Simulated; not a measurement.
**BCl₂ (doublet): one geometry, many settings**

Aim: run BCl₂ (doublet) at one geometry under a spread of methods and options, and see what each costs and gives.

The runs use an electronic-structure code, Gaussian basis; the settings change from run to run.

20 further runs of the same task are left out: 9 that didn't finish, 11 set aside as unsound or not needed. Runs told in other sessions of the task aren't counted.

## (1) What is computed

The geometry is a PBE0/def2-TZVP stationary point (not a proven minimum) of the parent state, kept for this charge and spin.

3 atoms, charge 0, spin multiplicity 2.

Atoms are counted from 1 here; the program's logs count them from 0.

Bond lengths: B1–Cl2 1.837 Å, B1–Cl3 1.837 Å. Angles: Cl2–B1–Cl3 89.7°.

## (2) MP2 on ROHF/cc-pVDZ

The input, in.yaml:

```yaml
crystal:
  periodic: [false, false, false]
  atoms:
    - {symbol: B, position_ang: [0.000000, -1.130054, 0.000000]}
    - {symbol: Cl, position_ang: [0.000000, 0.172299, -1.295539]}
    - {symbol: Cl, position_ang: [0.000000, 0.172299, 1.295539]}
basis:
  gaussian: {orbitals: cc-pVDZ}
magnetization: {spin_polarized: false, initial_magnetization: 1}
correlation: {method: mp2, electrons: valence}
output: {forces: true}
```

Started as:

```sh
> dft run in.yaml --threads 1 --pin off --events-out ev --progress --plain --max-ram 2393MiB
```

The log of the run:

```text
Functional definition: HF
  name "HF"
  cite "Fock, Z. Phys. 61, 126 (1930) doi:10.1007/BF01340294"
  parent pbe
  exchange = exact_x
  correlation = 0
523 factors; integrals over basis functions are off by at most 1.1e-3 eV
mean field evaluation 1: about -25676.1083 eV, gradient 1.8e1 eV
mean field evaluation 2: about -25676.1913 eV, gradient 1.8e1 eV
mean field evaluation 4: about -25678.0791 eV, gradient 2.4e0 eV
mean field evaluation 8: about -25678.1719 eV, gradient 1.3e-1 eV
mean field evaluation 16: about -25672.0462 eV, gradient 2.8e1 eV
mean field evaluation 32: about -25672.0462 eV, gradient 2.8e1 eV
mean field -25678.17204626 eV, -943.6554174101 hartree, gradient 2.3e-6 eV, S^2 0.750000; 3 other end points of the search recorded, 0 dependent functions left out
11 core orbitals not correlated: weight in the atoms' cores, before any rotation towards them, 1.000 or more for the frozen orbitals, at most 0.000 for the correlated occupied ones
reference -25678.17204626 eV, -943.6554174101 hartree; 9, 8 occupied and 30, 31 virtual orbitals, 523 factors
second order -8.98952428 eV of doubles, -0.02465635 eV of singles
the calculation of the forces begins
Total energy: -25687.18622690 eV, -943.9866824383 hartree
Atom 0 at     0.000000    -1.130054     0.000000 Å, force    -0.000000     4.682505    -0.000000 eV/Å
Atom 1 at     0.000000     0.172299    -1.295539 Å, force     0.000000    -2.341252    -2.381417 eV/Å
Atom 2 at     0.000000     0.172299     1.295539 Å, force     0.000000    -2.341252     2.381417 eV/Å
Dipole moment:    -0.000000    -0.200064     0.000000 e Å
```

It took 1.3 s on 1 thread of Arm Neoverse V2, shared host.

## (3) CCSD(T)/cc-pVDZ

Changes to in.yaml since step 2:

```diff
@@ -9,3 +9,4 @@
 magnetization: {spin_polarized: false, initial_magnetization: 1}
-correlation: {method: mp2, electrons: valence}
+hamiltonian: {xc: {name: PBE}}
+correlation: {method: ccsd_t, electrons: valence}
 output: {forces: true}
```

The command is unchanged.

The log of the run, shortened:

```text
Functional definition: PBE
  name "PBE"
  cite "Perdew, Burke & Ernzerhof, Phys. Rev. Lett. 77, 3865 (1996) doi:10.1103/PhysRevLett.77.3865"
  parent pbe
[...]
523 factors; integrals over basis functions are off by at most 1.1e-3 eV
[...]
mean field -25709.18516648 eV, -944.7951285564 hartree, gradient 2.7e-6 eV, S^2 0.750000; 4 other end points of the search recorded, 0 dependent functions left out
11 core orbitals not correlated: weight in the atoms' cores, before any rotation towards them, 1.000 or more for the frozen orbitals, at most 0.000 for the correlated occupied ones
reference -25677.44856765 eV, -943.6288300616 hartree; 9, 8 occupied and 30, 31 virtual orbitals, 523 factors
second order -9.55478696 eV of doubles, -0.45813583 eV of singles
cycle   1  -9.99646085 eV  change   -1.1e-2 eV  update   9.8e-2
[...]
cycle  12  -10.30618498 eV  change    1.2e-6 eV  update   1.1e-6
perturbative correction -0.33962036 eV, -0.0124808180 hartree
[...]
Total energy: -25688.09437300 eV, -944.0200561919 hartree
Atom 0 at     0.000000    -1.130054     0.000000 Å, force    -0.000000     4.305821    -0.000000 eV/Å
Atom 1 at     0.000000     0.172299    -1.295539 Å, force    -0.000000    -2.152911    -2.598317 eV/Å
Atom 2 at     0.000000     0.172299     1.295539 Å, force    -0.000000    -2.152911     2.598317 eV/Å
Dipole moment:    -0.000000    -0.165907    -0.000000 e Å
```

It took 8.5 s on 1 thread of Arm Neoverse V2, shared host.

From the report: correlation -10.6458 eV; T1 0.018; largest double amplitude 0.03. The orbitals are Kohn-Sham ones, so correlation energy and T1 don't compare with those on Hartree-Fock orbitals.

## (4) CCSDT(Q) on UHF/STO-3G

The input, in.yaml:

```yaml
crystal:
  periodic: [false, false, false]
  atoms:
    - {symbol: B, position_ang: [0.000000, -1.130054, 0.000000]}
    - {symbol: Cl, position_ang: [0.000000, 0.172299, -1.295539]}
    - {symbol: Cl, position_ang: [0.000000, 0.172299, 1.295539]}
basis:
  gaussian: {orbitals: STO-3G}
magnetization: {spin_polarized: true, initial_magnetization: 1}
correlation: {method: ccsdt_q, electrons: valence}
accuracy: high
output: {forces: true}
```

The command is unchanged.

The log of the run, shortened:

```text
Functional definition: HF
  name "HF"
  cite "Fock, Z. Phys. 61, 126 (1930) doi:10.1007/BF01340294"
  parent pbe
[...]
408 factors; integrals over basis functions are off by at most 1.8e-8 eV
[...]
mean field -25401.14491045 eV, -933.4748579445 hartree, gradient 2.7e-8 eV, S^2 0.755769; 0 other end points of the search recorded, 0 dependent functions left out
11 core orbitals not correlated: weight in the atoms' cores, before any rotation towards them, 1.000 or more for the frozen orbitals, at most 0.000 for the correlated occupied ones
reference -25401.14491045 eV, -933.4748579445 hartree; 9, 8 occupied and 3, 4 virtual orbitals, 408 factors
second order -1.15276600 eV of doubles, -0.00000000 eV of singles
cycle   1  -1.30272234 eV  change   -1.5e-1 eV  update   8.1e-2
[...]
cycle  27  -1.60711778 eV  change   3.8e-10 eV  update   1.4e-9
perturbative correction 0.00236964 eV, 0.0000870825 hartree
[...]
Total energy: -25402.74965858 eV, -933.5338313508 hartree
Atom 0 at     0.000000    -1.130054     0.000000 Å, force    -0.000000     3.706207     0.000000 eV/Å
Atom 1 at     0.000000     0.172299    -1.295539 Å, force     0.000000    -1.853104    -3.485793 eV/Å
Atom 2 at     0.000000     0.172299     1.295539 Å, force     0.000000    -1.853104     3.485793 eV/Å
Dipole moment:    -0.000000    -0.450277     0.000000 e Å
```

It took 11 s on 1 thread of Arm Neoverse V2, shared host; peak memory 0.31 GiB.

From the report: ⟨S²⟩ of the determinant 0.756 (pure doublet: 0.75); correlation -1.6047 eV; T1 0.017; largest double amplitude 0.06.

## (5) CCSDT on ROHF/6-31G

The input, in.yaml:

```yaml
crystal:
  periodic: [false, false, false]
  atoms:
    - {symbol: B, position_ang: [0.000000, -1.130054, 0.000000]}
    - {symbol: Cl, position_ang: [0.000000, 0.172299, -1.295539]}
    - {symbol: Cl, position_ang: [0.000000, 0.172299, 1.295539]}
basis:
  gaussian: {orbitals: 6-31G}
magnetization: {spin_polarized: false, initial_magnetization: 1}
hamiltonian: {pseudopotentials: {relativity: scalar}}
correlation: {method: ccsdt, electrons: outside_noble_gas}
output: {forces: true}
```

Launched as before.

The log of the run, shortened:

```text
Functional definition: HF
  name "HF"
  cite "Fock, Z. Phys. 61, 126 (1930) doi:10.1007/BF01340294"
  parent pbe
[...]
728 factors; integrals over basis functions are off by at most 5.1e-8 eV
[...]
mean field -25743.28033527 eV, -946.0481028989 hartree, gradient 3.5e-6 eV, S^2 0.750000; 1 other end points of the search recorded, 0 dependent functions left out
determinant -25743.28033527 eV, -946.0481028989 hartree, with singles and doubles -25747.13220676 eV, -946.1896565653 hartree
determinant -25739.90594474 eV, -945.9240963343 hartree, with singles and doubles -25744.33009959 eV, -946.0866810263 hartree
11 core orbitals not correlated: weight in the atoms' cores, before any rotation towards them, 1.000 or more for the frozen orbitals, at most 0.000 for the correlated occupied ones
reference -25743.28033527 eV, -946.0481028989 hartree; 9, 8 occupied and 15, 16 virtual orbitals, 728 factors
second order -3.32148797 eV of doubles, -0.02088526 eV of singles
cycle   1  -3.61004594 eV  change   -2.7e-1 eV  update   9.7e-2
[...]
cycle  16  -4.01879348 eV  change   -1.4e-6 eV  update   1.5e-6
[...]
Total energy: -25747.29912875 eV, -946.1957908353 hartree
Relativity: scalar
Atom 0 at     0.000000    -1.130054     0.000000 Å, force    -0.000000     2.566572     0.000000 eV/Å
Atom 1 at     0.000000     0.172299    -1.295539 Å, force     0.000000    -1.283286    -4.177735 eV/Å
Atom 2 at     0.000000     0.172299     1.295539 Å, force     0.000000    -1.283286     4.177735 eV/Å
Dipole moment:     0.000000    -0.309735    -0.000000 e Å
```

Wall time 28 s (1 thread of Arm Neoverse V2, shared host); peak memory 0.59 GiB.

From the report: correlation -4.0188 eV; T1 0.021; largest double amplitude 0.05.

## (6) All runs side by side

Where basis and cores are those of an earlier UCCSDT(Q)/cc-pVDZ run (-25688.3000 eV), and the records show the same count of frozen orbitals and kind of state, the miss against it is given; a blank cell means that this couldn't be shown.

```csv
level,correlated,functions,energy (eV),from UCCSDT(Q) (meV),time
MP2 on ROHF/cc-pVDZ,valence,50,-25687.1862,1113.7,1.3 s
CCSD(T)/cc-pVDZ (on PBE orbitals),valence,50,-25688.0944,205.6,8.5 s
CCSDT(Q) on UHF/STO-3G,valence,23,-25402.7497,,11 s
CCSDT on ROHF/6-31G (relativity set),outside noble gas,35,-25747.2991,,28 s
```

## (7) Summary of results

```
quantity                                       value
    runs                                           4
quickest                  MP2 on ROHF/cc-pVDZ, 1.3 s
 slowest  CCSDT on ROHF/6-31G (relativity set), 28 s
```

In words: Total energies in different bases, with other cores or another treatment of relativity can't be set against each other. CCSDT on ROHF/6-31G (relativity set) took 21 times as long as MP2 on ROHF/cc-pVDZ; the jobs differ in more than the method. Among the correlated runs with a miss given, it spans +206 to +1114 meV. Cores frozen from Kohn-Sham orbitals shift the total energy.
